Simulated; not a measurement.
**NH₃ (triplet): inputs that go wrong at distance H1–H2 along a hydrogen transfer = 0.895 Å**

2 inputs are run for NH₃ (triplet) as typed; the log has to tell whether the result can be used and what must change.

Computed with an electronic-structure code, Gaussian basis. Level: the settings change from run to run.

6 further runs of the same task are left out: 6 that didn't finish.

## (1) What is computed

The geometry derives from fragments relaxed apart (PBE0/def2-TZVP) and kept rigid, so it is no stationary point. A hydrogen atom is moved between rigid fragments.

4 atoms, charge 0, spin multiplicity 3.

Atoms are counted from 1 here; the program's logs count them from 0.

Bond lengths: N3–H4 1.040 Å.

## (2) Input 1

File in.yaml:

```yaml
crystal:
  periodic: [false, false, false]
  atoms:
    - {symbol: H, position_ang: [-2.106345, 0.059434, 0.000000]}
    - {symbol: H, position_ang: [-1.211345, 0.059434, 0.000000]}
    - {symbol: N, position_ang: [0.204655, 0.059434, 0.000000]}
    - {symbol: H, position_ang: [0.473736, -0.944792, 0.000000]}
basis:
  gaussian: {orbitals: x2c-TZVPPall}
magnetization: {spin_polarized: false, initial_magnetization: 2}
correlation: {active_space: {ras: {orbitals: [3, 2, 67], electrons: 8, max_holes: 2, max_particles: 2}, fixed_orbitals: true}}
output: {forces: true}
```

The run is started by

```sh
dft run in.yaml --threads 1 --pin off --events-out ev --progress --plain --max-ram 2393MiB
```

Output:

```text
Functional definition: HF
  name "HF"
  cite "Fock, Z. Phys. 61, 126 (1930) doi:10.1007/BF01340294"
  parent pbe
  exchange = exact_x
  correlation = 0
423 factors; integrals over basis functions are off by at most 1.3e-3 eV
mean field evaluation 1: about -1525.4225 eV, gradient 1.1e1 eV
mean field evaluation 2: about -1525.4222 eV, gradient 1.1e1 eV
mean field evaluation 4: about -1526.2372 eV, gradient 2.3e0 eV
mean field evaluation 8: about -1526.3122 eV, gradient 1.2e-1 eV
mean field -1526.31290981 eV, -56.0909648636 hartree, gradient 5.5e-6 eV, S^2 2.000000; 0 other end points of the search recorded, 0 dependent functions left out
reference -1526.31290981 eV, -56.0909648636 hartree; 6, 4 occupied and 67, 69 virtual orbitals, 423 factors
Error: with vectors over 190048 determinants and the model space of their search the run needs 2.65 GiB of the host's memory, and 2.33 GiB are given
refused for memory
```

It took 1.2 s on 1 thread of Intel Xeon Platinum 8259CL at 2.50GHz, shared host.

**Diagnosis.** The program refused it for memory. The method needs more than --max-ram allows. Cure: a smaller space or basis, or more memory.

## (3) Input 2

File in.yaml:

```yaml
crystal:
  periodic: [false, false, false]
  atoms:
    - {symbol: H, position_ang: [-2.106345, 0.059434, 0.000000]}
    - {symbol: H, position_ang: [-1.211345, 0.059434, 0.000000]}
    - {symbol: N, position_ang: [0.204655, 0.059434, 0.000000]}
    - {symbol: H, position_ang: [0.473736, -0.944792, 0.000000]}
basis:
  gaussian: {orbitals: 6-31G, fitting: {mean_field: def2-universal-jkfit}}
magnetization: {spin_polarized: false, initial_magnetization: 2}
correlation: {method: fic_mrcisd_q, electrons: outside_noble_gas, active_space: {window: {electrons: 4, orbitals: 4}, places: [1, 2]}}
```

The command is unchanged.

Output:

```text
Error: invalid value for `correlation.active_space`: name one of window, places and ras
```

Wall time 0.03 s (1 thread of Intel Xeon Platinum 8259CL at 2.50GHz, shared host).

**Diagnosis.** The run was refused. The active space is defined twice. Cure: keep one definition.

## (4) Summary

```
input                level          ended                                        cause    time
    1    CISD/x2c-TZVPPall  out of memory  the method needs more than --max-ram allows   1.2 s
    2  MRCISD+Q(4,4)/6-31G        refused            the active space is defined twice  0.03 s
```

1 out of memory, 1 refused.
